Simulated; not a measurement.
We consider bcc Mo, described by HSE06 (plane waves, PAW).

Numerical settings: plane-wave cutoff 520 eV, 14×14×14 k mesh, Fermi–Dirac smearing of the program's default width, no spin polarisation, scalar-relativistic PAW data made under PBE.

Computed at the level's own relaxed cell.

```
Mo
1.0
   -1.56819     1.56819     1.56819
    1.56819    -1.56819     1.56819
    1.56819     1.56819    -1.56819
Mo
1
Direct
  0.00000   0.00000   0.00000
```

Task: Give the elastic tensor (Voigt notation, GPa, ions relaxed, in the Cartesian axes of the cell as printed).

Result: 
```
  514.2   180.7   180.7     0.0     0.0     0.0
  180.7   514.2   180.7     0.0     0.0     0.0
  180.7   180.7   514.2     0.0     0.0     0.0
    0.0     0.0     0.0   116.1     0.0     0.0
    0.0     0.0     0.0     0.0   116.1     0.0
    0.0     0.0     0.0     0.0     0.0   116.1
```

Measured, for comparison: elastic constant C11 478 GPa, elastic constant C12 160 GPa, elastic constant C44 112 GPa (0 K, 300 K values taken to 0 K by the source's computed thermal shift; zero-point effects included; as tabulated in Gong and Corso (2024), arXiv:2406.16634). Computed less measured: elastic constant C11 +8 %, elastic constant C12 +13 %, elastic constant C44 +4 %.

Note: hybrids on metals are sensitive to the k mesh; shear constants of such metals converge slowly with the k mesh.
